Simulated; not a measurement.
# C4H12N2: single points with varied inputs, part 2 of 2

Gaussian basis; the settings change from run to run.

### Step 8. rPW86-PBE/def2-mTZVP

This run has unrestricted orbitals, atoms shaken by 0.03 Å, density fitting with cc-pVTZ-jkfit, a point charge of 2.00 e beside it, D4 dispersion, high accuracy.

Input file in.yaml:

```yaml
crystal:
  periodic: [false, false, false]
  atoms:
    - {symbol: C, position_ang: [-1.211680, 2.115439, -0.083128]}
    - {symbol: C, position_ang: [-1.120421, 0.652957, 0.275521]}
    - {symbol: C, position_ang: [0.178625, -0.074452, -0.209621]}
    - {symbol: N, position_ang: [1.315804, 0.542206, 0.401763]}
    - {symbol: C, position_ang: [0.062799, -1.576258, 0.002240]}
    - {symbol: N, position_ang: [1.217616, -2.405068, -0.414348]}
    - {symbol: H, position_ang: [-2.109752, 2.594568, 0.330856]}
    - {symbol: H, position_ang: [-0.324527, 2.668427, 0.300916]}
    - {symbol: H, position_ang: [-1.212851, 2.220302, -1.151947]}
    - {symbol: H, position_ang: [-1.127751, 0.524910, 1.381470]}
    - {symbol: H, position_ang: [-1.990430, 0.081384, -0.143723]}
    - {symbol: H, position_ang: [0.295404, 0.163234, -1.303761]}
    - {symbol: H, position_ang: [2.159989, 0.182727, -0.005623]}
    - {symbol: H, position_ang: [1.320294, 0.366124, 1.431538]}
    - {symbol: H, position_ang: [-0.112560, -1.743422, 1.119187]}
    - {symbol: H, position_ang: [-0.797537, -1.918335, -0.513601]}
    - {symbol: H, position_ang: [1.312255, -2.255387, -1.433627]}
    - {symbol: H, position_ang: [1.990602, -2.041691, 0.067215]}
basis:
  gaussian: {orbitals: def2-mTZVP, fitting: {mean_field: cc-pVTZ-jkfit}, point_charges: [{charge: 2.00, position_ang: [5.531, -0.376, -0.613]}]}
magnetization: {spin_polarized: true, initial_magnetization: 0}
hamiltonian: {xc: {name: rPW86-PBE}, dispersion: d4}
accuracy: high
output: {forces: true}
```

Launch:

```
> dft run in.yaml --threads 2 --pin off --events-out ev --progress --plain --max-ram 22528MiB --backend cpu
```

What it wrote, shortened:

```text
Functional definition: rPW86-PBE
  name "rPW86-PBE"
  cite "Murray, Lee & Langreth, J. Chem. Theory Comput. 5, 2754 (2009) doi:10.1021/ct900365q"
  cite "Perdew, Burke & Ernzerhof, Phys. Rev. Lett. 77, 3865 (1996) doi:10.1103/PhysRevLett.77.3865"
  parent pbe
[...]
834 factors; integrals over basis functions are off by at most 1.1e-1 eV
[...]
mean field -7341.95123629 eV, -269.8117313803 hartree, gradient 2.2e-8 eV, S^2 0.000000; 0 other end points of the search recorded, 0 dependent functions left out
[...]
reference -7341.95125273 eV, -269.8117319844 hartree; 25, 25 occupied and 125, 125 virtual orbitals, 834 factors
Total energy: -7342.34645135 eV, -269.8262552659 hartree
Atom 0 at    -1.211680     2.115439    -0.083128 Å, force     0.647148     0.514726     0.672620 eV/Å
Atom 1 at    -1.120421     0.652957     0.275521 Å, force    -0.014863    -1.165143     0.396305 eV/Å
[...]
Atom 8 at    -1.212851     2.220302    -1.151947 Å, force    -0.138090     0.269776    -0.780949 eV/Å
Atom 9 at    -1.127751     0.524910     1.381470 Å, force    -0.290798    -0.006005    -0.316367 eV/Å
Atom 10 at    -1.990430     0.081384    -0.143723 Å, force     0.492609     0.362294     0.397388 eV/Å
Atom 11 at     0.295404     0.163234    -1.303761 Å, force    -0.202180    -0.381210     0.403089 eV/Å
Atom 12 at     2.159989     0.182727    -0.005623 Å, force     1.224098    -0.711048    -0.278769 eV/Å
Atom 13 at     1.320294     0.366124     1.431538 Å, force     0.109402     0.101002    -0.638632 eV/Å
Atom 14 at    -0.112560    -1.743422     1.119187 Å, force     0.151807    -0.005477    -1.140300 eV/Å
Atom 15 at    -0.797537    -1.918335    -0.513601 Å, force    -0.985051    -0.589025    -0.521052 eV/Å
Atom 16 at     1.312255    -2.255387    -1.433627 Å, force     0.303654    -0.234033     0.296042 eV/Å
Atom 17 at     1.990602    -2.041691     0.067215 Å, force     2.036811     0.624524     0.865853 eV/Å
Dipole moment:    -0.700519     0.108563     0.044177 e Å
```

It took 27 s on 2 threads of AMD EPYC 7R13, shared host.

Largest force 2.439 eV/Å, dipole 3.41 D, ⟨S²⟩ 0.000.

### Step 9. B3LYP5/cc-pVTZ

Set apart from the defaults: multiplicity 3, finite nuclei, high accuracy, the search for lower states set to full.

Input file in.yaml:

```yaml
crystal:
  periodic: [false, false, false]
  atoms:
    - {symbol: C, position_ang: [-1.169738, 2.108788, -0.092482]}
    - {symbol: C, position_ang: [-1.100411, 0.638482, 0.277963]}
    - {symbol: C, position_ang: [0.164595, -0.056391, -0.206421]}
    - {symbol: N, position_ang: [1.326333, 0.549698, 0.427395]}
    - {symbol: C, position_ang: [0.056251, -1.571497, -0.004865]}
    - {symbol: N, position_ang: [1.185887, -2.369587, -0.438891]}
    - {symbol: H, position_ang: [-2.069074, 2.578605, 0.312326]}
    - {symbol: H, position_ang: [-0.298130, 2.643181, 0.287719]}
    - {symbol: H, position_ang: [-1.188190, 2.236260, -1.178625]}
    - {symbol: H, position_ang: [-1.160085, 0.525261, 1.368684]}
    - {symbol: H, position_ang: [-1.968652, 0.107694, -0.127205]}
    - {symbol: H, position_ang: [0.265742, 0.130480, -1.285476]}
    - {symbol: H, position_ang: [2.186030, 0.165426, 0.056486]}
    - {symbol: H, position_ang: [1.317610, 0.367421, 1.425750]}
    - {symbol: H, position_ang: [-0.108672, -1.770740, 1.061620]}
    - {symbol: H, position_ang: [-0.836370, -1.936460, -0.525094]}
    - {symbol: H, position_ang: [1.371052, -2.230175, -1.425079]}
    - {symbol: H, position_ang: [2.025833, -2.116456, 0.066216]}
basis:
  gaussian: {orbitals: cc-pVTZ, nuclear_model: gaussian}
magnetization: {spin_polarized: true, initial_magnetization: 2}
hamiltonian: {xc: {name: B3LYP5}}
accuracy: high
scf: {lower_state_search: full}
output: {forces: true}
```

Launch:

```
> dft run in.yaml --threads 2 --pin off --events-out ev --progress --plain --max-ram 22528MiB --backend cuda --devices 0, --max-vram 18GiB
```

What it wrote, shortened:

```text
Functional definition: B3LYP5
  name "B3LYP5"
  cite "Stephens, Devlin, Chabalowski & Frisch, J. Phys. Chem. 98, 11623 (1994) doi:10.1021/j100096a001"
  cite "Becke, Phys. Rev. A 38, 3098 (1988) doi:10.1103/PhysRevA.38.3098"
  cite "Lee, Yang & Parr, Phys. Rev. B 37, 785 (1988) doi:10.1103/PhysRevB.37.785"
  cite "Vosko, Wilk & Nusair, Can. J. Phys. 58, 1200 (1980) doi:10.1139/p80-159"
[...]
6477 factors; integrals over basis functions are off by at most 1.6e-8 eV
[...]
mean field -7316.19739419 eV, -268.8652951398 hartree, gradient 4.0e-8 eV, S^2 2.005264; 11 other end points of the search recorded, 0 dependent functions left out
[...]
reference -7316.19744514 eV, -268.8652970122 hartree; 26, 24 occupied and 322, 324 virtual orbitals, 6477 factors
Total energy: -7316.19744514 eV, -268.8652970122 hartree
[...]
Atom 8 at    -1.188190     2.236260    -1.178625 Å, force    -0.000870     0.031923     0.053404 eV/Å
Atom 9 at    -1.160085     0.525261     1.368684 Å, force    -0.030181     0.010528    -0.127464 eV/Å
Atom 10 at    -1.968652     0.107694    -0.127205 Å, force    -0.021372     0.045200    -0.056816 eV/Å
Atom 11 at     0.265742     0.130480    -1.285476 Å, force     0.074843    -0.247145     0.199709 eV/Å
Atom 12 at     2.186030     0.165426     0.056486 Å, force     1.185975    -0.065583    -0.489714 eV/Å
Atom 13 at     1.317610     0.367421     1.425750 Å, force     0.116829     0.325964     0.403211 eV/Å
Atom 14 at    -0.108672    -1.770740     1.061620 Å, force     0.142281     0.192134    -0.141925 eV/Å
Atom 15 at    -0.836370    -1.936460    -0.525094 Å, force     0.086514     0.324263    -0.281748 eV/Å
Atom 16 at     1.371052    -2.230175    -1.425079 Å, force     0.051291    -0.461735    -0.885164 eV/Å
Atom 17 at     2.025833    -2.116456     0.066216 Å, force     1.182780    -0.210349     0.869980 eV/Å
Dipole moment:    -0.596465     0.137915     0.085477 e Å
```

Wall time 36 s (1 × H100 (card shared with other runs) with 2 threads of AMD EPYC 7R13, shared host); peak host memory 1.6 GiB.

Largest force 3.261 eV/Å, dipole 2.97 D, ⟨S²⟩ 2.005.

### Step 10. B3LYP5/def2-TZVPP

This run has atoms shaken by 0.08 Å.

Input file in.yaml:

```yaml
crystal:
  periodic: [false, false, false]
  atoms:
    - {symbol: C, position_ang: [-1.109617, 2.039660, -0.265008]}
    - {symbol: C, position_ang: [-1.119566, 0.720627, 0.408925]}
    - {symbol: C, position_ang: [0.253856, -0.019268, -0.228712]}
    - {symbol: N, position_ang: [1.300801, 0.518382, 0.331208]}
    - {symbol: C, position_ang: [0.128358, -1.664003, -0.027865]}
    - {symbol: N, position_ang: [1.129964, -2.375454, -0.343051]}
    - {symbol: H, position_ang: [-2.160260, 2.583487, 0.211197]}
    - {symbol: H, position_ang: [-0.289481, 2.552832, 0.249344]}
    - {symbol: H, position_ang: [-1.345158, 2.320281, -1.288396]}
    - {symbol: H, position_ang: [-1.300770, 0.570681, 1.472189]}
    - {symbol: H, position_ang: [-1.993264, 0.049928, -0.235036]}
    - {symbol: H, position_ang: [0.260980, 0.321280, -1.284744]}
    - {symbol: H, position_ang: [2.183256, 0.220250, 0.115289]}
    - {symbol: H, position_ang: [1.287935, 0.417744, 1.428775]}
    - {symbol: H, position_ang: [-0.164749, -1.760192, 1.188055]}
    - {symbol: H, position_ang: [-0.806164, -1.963488, -0.569448]}
    - {symbol: H, position_ang: [1.357769, -2.303722, -1.406789]}
    - {symbol: H, position_ang: [1.960416, -2.097509, -0.010607]}
basis:
  gaussian: {orbitals: def2-TZVPP}
hamiltonian: {xc: {name: B3LYP5}}
output: {forces: true}
```

Same command.

What it wrote, shortened:

```text
Functional definition: B3LYP5
  name "B3LYP5"
  cite "Stephens, Devlin, Chabalowski & Frisch, J. Phys. Chem. 98, 11623 (1994) doi:10.1021/j100096a001"
  cite "Becke, Phys. Rev. A 38, 3098 (1988) doi:10.1103/PhysRevA.38.3098"
  cite "Lee, Yang & Parr, Phys. Rev. B 37, 785 (1988) doi:10.1103/PhysRevB.37.785"
  cite "Vosko, Wilk & Nusair, Can. J. Phys. 58, 1200 (1980) doi:10.1139/p80-159"
[...]
1738 factors; their error is unknown
[...]
mean field -7318.10734105 eV, -268.9354843922 hartree, gradient 4.3e-5 eV, S^2 0.000000; 0 other end points of the search recorded, 0 dependent functions left out
[...]
reference -7318.10765254 eV, -268.9354958393 hartree; 25, 25 occupied and 329, 329 virtual orbitals, 1738 factors
Total energy: -7318.10765254 eV, -268.9354958393 hartree
Atom 0 at    -1.109617     2.039660    -0.265008 Å, force    -3.923045     3.636623     4.270698 eV/Å
[...]
Atom 8 at    -1.345158     2.320281    -1.288396 Å, force     0.904559    -1.131592    -0.309680 eV/Å
Atom 9 at    -1.300770     0.570681     1.472189 Å, force     0.324401     0.553310    -0.119333 eV/Å
Atom 10 at    -1.993264     0.049928    -0.235036 Å, force     1.917557     1.516517     2.233312 eV/Å
Atom 11 at     0.260980     0.321280    -1.284744 Å, force    -0.353227    -0.872737     0.023832 eV/Å
Atom 12 at     2.183256     0.220250     0.115289 Å, force     2.660272    -0.969793    -1.319911 eV/Å
Atom 13 at     1.287935     0.417744     1.428775 Å, force    -0.078853     0.335690    -2.560338 eV/Å
Atom 14 at    -0.164749    -1.760192     1.188055 Å, force     0.715023     0.126806    -2.776627 eV/Å
Atom 15 at    -0.806164    -1.963488    -0.569448 Å, force     0.584308     0.083705     0.477639 eV/Å
Atom 16 at     1.357769    -2.303722    -1.406789 Å, force    -0.868108    -0.557713     1.987203 eV/Å
Atom 17 at     1.960416    -2.097509    -0.010607 Å, force     3.748631     1.142697     2.326531 eV/Å
Dipole moment:     0.299233     0.005063    -0.061173 e Å
```

Run time: 3.8 s. Hardware: 1 × H100 (card shared with other runs) with 2 threads of AMD EPYC 7R13, shared host; peak host memory 0.93 GiB.

Largest force 10.938 eV/Å, dipole 1.47 D.

### Step 11. The runs in one table

```csv
level,charge,multiplicity,geometry,functions,energy (eV),time
SVWN5/def2-mTZVP,0,1,shaken,150,-7254.351,10 s
revPBE0/cc-pVTZ-DK,0,3,relaxed,348,-7321.620,15 s
wPBEh/def2-TZVP,0,1,shaken,258,-7301.574,6.5 s
r2SCAN0/x2c-TZVPPall,0,1,relaxed,354,-7324.887,5 s
r2SCAN50/cc-pVTZ-DK,1,2,shaken,348,-7310.524,13 s
BHLYP/def2-mTZVP,1,2,shaken,150,-7310.263,8.5 s
rPW86-PBE/def2-mTZVP,0,1,"shaken, point charge",150,-7342.346,27 s
B3LYP5/cc-pVTZ,0,3,relaxed,348,-7316.197,36 s
B3LYP5/def2-TZVPP,0,1,shaken,354,-7318.108,3.8 s
```

### Step 12. Outcome

The summary covers parts 1 to 2.

| quantity | value |
| --- | --- |
| runs | 9 |
| quickest | B3LYP5/def2-TZVPP, 3.8 s |
| slowest | B3LYP5/cc-pVTZ, 36 s |

**Reading.** The runs differ in state or geometry as well as level, so their energies can't be set against each other. B3LYP5/cc-pVTZ took 9 times as long as B3LYP5/def2-TZVPP. The jobs differ in tasks and options as well as level. At the PBE0-D4/def2-TZVP geometry and in the same state, runs without warnings or point charges leave forces up to 0.25 eV/Å (r2SCAN0/x2c-TZVPPall), against 11.9 eV/Å where the atoms were moved.
